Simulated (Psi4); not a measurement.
# SF4 (SMILES FS(F)(F)F): M06-L/6-311+G(d,p)

What is the energy change on altering one bond length of SF4 at M06-L/6-311+G**? 

The calculation is run with Psi4 1.11.

**Experimental background.**

NIST CCCBDB quotes, for the gas: dipole moment 0.63 D.

The runs below are set against these values where they give the same quantity.

### Step 1. The system as given

SF4 has 5 atoms, charge 0, and is taken as a singlet. SMILES: `FS(F)(F)F`. The coordinates come from a PBE0-D4/def2-TZVP relaxation.

Bond lengths: F1–S2 1.553 Å, S2–F3 1.649 Å, S2–F4 1.649 Å, S2–F5 1.553 Å. Angles: F1–S2–F3 87.6°, F1–S2–F4 87.6°, F1–S2–F5 101.3°, F3–S2–F4 172.5°, F3–S2–F5 87.6°, F4–S2–F5 87.6°.

### Step 2. Energy and gradient at M06-L/6-311+G(d,p)

Input file calc.in:

```
memory 1.6 GB

molecule {
  0 1
  F
  S 1 r2
  F 2 r3 1 a3
  F 2 r4 1 a4 3 d4
  F 2 r5 1 a5 4 d5

  r2 = 1.553097
  r3 = 1.648978
  a3 = 87.63915
  r4 = 1.649013
  a4 = 87.63669
  d4 = -174.22869
  r5 = 1.55309
  a5 = 101.28129
  d5 = 87.1125
  symmetry c1
  no_reorient
  no_com
}

set basis 6-311+G**
set puream true
set e_convergence 1e-09
set d_convergence 1e-08
set scf_type pk
set dft_radial_points 99
set dft_spherical_points 590

e, wfn = gradient("m06-l", return_wfn=True)
```

Launch:

```console
psi4 calc.in calc.out -n 1
```

calc.out:

```text
[...]
  Running in c1 symmetry.
[...]
  Nuclear repulsion =  298.719021798972108
[...]
  Multiplicity = 1
[...]
  Nalpha       = 26
  Nbeta        = 26
[...]
    Number of basis functions: 118
[...]
   @RKS iter   1:  -797.35902493700917    2.33919e-01   6.70607e-03 ADIIS/DIIS
[...]
   @RKS iter  11:  -797.53906525145908   -5.37739e-11   6.34985e-09 DIIS
[...]
    Orbital Energies [Eh]
    ---------------------
    Doubly Occupied:
       1A    -88.840216     2A    -24.599730     3A    -24.599726
       4A    -24.523751     5A    -24.523728     6A     -8.171725
       7A     -6.083692     8A     -6.082599     9A     -6.073986
      10A     -1.346287    11A     -1.283307    12A     -1.208348
      13A     -1.194129    14A     -0.774399    15A     -0.614460
      16A     -0.587399    17A     -0.573465    18A     -0.495857
      19A     -0.484821    20A     -0.462384    21A     -0.461245
      22A     -0.412000    23A     -0.401163    24A     -0.388129
      25A     -0.381430    26A     -0.324494
[...]
  @RKS Final Energy:  -797.53906525145908
   => Energetics <=
    Nuclear Repulsion Energy =            298.7190217989721077
    One-Electron Energy =               -1699.6502585130233456
    Two-Electron Energy =                 671.0132295456347720
    DFT Exchange-Correlation Energy =     -67.6210580830426551
    Empirical Dispersion Energy =           0.0000000000000000
    VV10 Nonlocal Energy =                  0.0000000000000000
    Total Energy =                       -797.5390652514590784
[...]
 Multipole Moments:
 ------------------------------------------------------------------------------------
     Multipole            Electronic (a.u.)      Nuclear  (a.u.)        Total (a.u.)
 ------------------------------------------------------------------------------------
 L = 1.  Multiply by 2.5417464519 to convert [e a0] to [Debye]
 Dipole X            :         -0.2115966            0.4790621            0.2674656
 Dipole Y            :         -0.0107918            0.0241249            0.0133332
 Dipole Z            :         -0.1738049            0.3933970            0.2195922
 Magnitude           :                                                    0.3463182
[...]
  -Total Gradient:
     Atom            X                  Y                   Z
    ------   -----------------  -----------------  -----------------
       1       -0.000264321235    -0.000007616904     0.026862375701
       2       -0.029068582722    -0.001484576459    -0.023876126674
       3        0.000255644007     0.024274883868     0.001216726870
       4        0.002687995415    -0.024119059245     0.001213532342
       5        0.026266978634     0.001330614624    -0.005516923010
[...]
```

Run time: 25 s. Hardware: 1 thread of Intel Xeon 6975P-C (Granite Rapids), shared host; peak memory 0.71 GiB.

### Step 3. The distorted shape: a single-point energy at M06-L/6-311+G(d,p)

Input file job.json:

```json
{
  "schema_name": "qcschema_input",
  "schema_version": 1,
  "molecule": {
    "schema_name": "qcschema_molecule",
    "schema_version": 2,
    "symbols": ["F", "S", "F", "F", "F"],
    "geometry": [-1.15594547, -0.85102871, 2.3070249, 0.0255113, -1.09555927, -0.36844935, 2.80851097, -1.29322462, 1.01936551, -2.81682576, -0.56624698, -1.53100886, 0.75702429, 2.125186, -1.06410478],
    "molecular_charge": 0,
    "molecular_multiplicity": 1,
    "fix_symmetry": "c1"
  },
  "driver": "energy",
  "model": {
    "method": "m06-l",
    "basis": "6-311+G**"
  },
  "keywords": {
    "puream": true,
    "e_convergence": 1e-09,
    "d_convergence": 1e-08,
    "scf_type": "pk",
    "dft_radial_points": 99,
    "dft_spherical_points": 590,
    "scf_properties": ["QUADRUPOLE", "LOWDIN_CHARGES", "MULLIKEN_CHARGES"]
  }
}
```

Launch:

```console
psi4 --qcschema job.json -n 1 --memory 1600MB
```

stdout:

```text
[...]
                   'protocols': {'error_correction': {'default_policy': True, 'policies': None},
                                 'native_files': 'none',
[...]
  Running in c1 symmetry.
[...]
  Nuclear repulsion =  288.410427351316457
[...]
  Multiplicity = 1
[...]
  Nalpha       = 26
  Nbeta        = 26
[...]
    Number of basis functions: 118
[...]
   @RKS iter   1:  -797.32339095303359    2.86759e-02   6.92547e-03 DIIS/ADIIS
[...]
   @RKS iter  13:  -797.52936832871012   -1.70530e-12   3.45342e-09 DIIS
[...]
    Orbital Energies [Eh]
    ---------------------
    Doubly Occupied:
       1A    -88.847815     2A    -24.615064     3A    -24.550993
       4A    -24.540344     5A    -24.540322     6A     -8.177831
       7A     -6.089349     8A     -6.089041     9A     -6.081224
      10A     -1.334213    11A     -1.224930    12A     -1.219785
      13A     -1.180910    14A     -0.780684    15A     -0.595500
      16A     -0.587237    17A     -0.559627    18A     -0.490192
      19A     -0.470420    20A     -0.443747    21A     -0.432452
      22A     -0.411051    23A     -0.401978    24A     -0.397467
      25A     -0.379513    26A     -0.338562
[...]
  @RKS Final Energy:  -797.52936832871012
   => Energetics <=
    Nuclear Repulsion Energy =            288.4104273513164571
    One-Electron Energy =               -1679.2999604815577186
    Two-Electron Energy =                 660.8683073518146784
    DFT Exchange-Correlation Energy =     -67.5081425502835231
    Empirical Dispersion Energy =           0.0000000000000000
    VV10 Nonlocal Energy =                  0.0000000000000000
    Total Energy =                       -797.5293683287101203
[...]
 Multipole Moments:
 ------------------------------------------------------------------------------------
     Multipole            Electronic (a.u.)      Nuclear  (a.u.)        Total (a.u.)
 ------------------------------------------------------------------------------------
 L = 1.  Multiply by 2.5417464519 to convert [e a0] to [Debye]
 Dipole X            :         -0.1363690            0.0765382           -0.0598308
 Dipole Y            :         -0.1111637           -0.5706271           -0.6817908
 Dipole Z            :          0.2693912           -0.3313934           -0.0620022
 Magnitude           :                                                    0.6872137
 L = 2.  Multiply by 1.3450342976 to convert [e a0^2] to [Debye ang]
 Quadrupole XX       :       -186.6541553          159.3903645          -27.2637908
 Quadrupole XY       :         -2.9783008            3.1240253            0.1457244
[...]
  Mulliken Charges: (a.u.)
   Center  Symbol    Alpha    Beta     Spin     Total
       1     F     4.55347  4.55347  0.00000 -0.10695
       2     S     7.67298  7.67298  0.00000  0.65403
       3     F     4.57704  4.57704  0.00000 -0.15409
       4     F     4.57707  4.57707  0.00000 -0.15413
       5     F     4.61943  4.61943  0.00000 -0.23886
   Total alpha = 26.00000, Total beta = 26.00000, Total charge =  0.00000
  Lowdin Charges: (a.u.)
   Center  Symbol    Alpha    Beta     Spin     Total
       1     F     4.65528  4.65528  0.00000 -0.31056
[...]
```

The result, in JSON:

```text
{
 "driver": "energy",
 "model": {
  "method": "m06-l",
  "basis": "6-311+G**"
 },
 "success": true,
 "return_result": -797.5293683287101,
 "properties": {
  "calcinfo_nbasis": 118,
  "calcinfo_nmo": 118,
  "calcinfo_nalpha": 26,
  "calcinfo_nbeta": 26,
  "calcinfo_natom": 5,
  "nuclear_repulsion_energy": 288.41042735131646,
  "return_energy": -797.5293683287101,
  "scf_one_electron_energy": -1679.2999604815577,
  "scf_two_electron_energy": 660.8683073518147,
  "scf_xc_energy": -67.50814255028352,
  "scf_dipole_moment": [-0.059830839186571616, -0.6817908059767183, -0.06200221133901329],
  "scf_total_energy": -797.5293683287101,
  "scf_iterations": 13
 }
}
```

Wall time 22 s (1 thread of Intel Xeon 6975P-C (Granite Rapids), shared host); peak memory 0.69 GiB.

### Step 4. Outcome

At M06-L/6-311+G**:

| quantity | value |
| --- | --- |
| first shape: total energy | -797.53907 Eh |
| first shape: dipole moment | 0.88 D |
| first shape: HOMO energy | -8.83 eV |
| first shape: LUMO energy | -3.16 eV |
| first shape: HOMO–LUMO gap | 5.67 eV |
| first shape: largest force on an atom | 1.936 eV/Å |
| distorted shape: total energy | -797.52937 Eh |
| distorted shape: dipole moment | 1.75 D |
| distorted shape: HOMO energy | -9.21 eV |
| distorted shape: LUMO energy | -4.59 eV |
| distorted shape: HOMO–LUMO gap | 4.62 eV |
| energy change with the S2–F5 bond stretched from 1.553 to 1.786 Å | 0.264 eV |

What this shows: With the S2–F5 bond stretched from 1.553 to 1.786 Å the energy rises by 0.26 eV (6.1 kcal/mol). The first shape isn't relaxed at this level, so the change isn't measured from a minimum. The largest force (first shape) is 1.94 eV/Å: the shape isn't a stationary point for this species at this level. Experiment gives 0.63 D for the dipole moment (NIST CCCBDB), so the computed value is 0.25 D (40 %) too high.
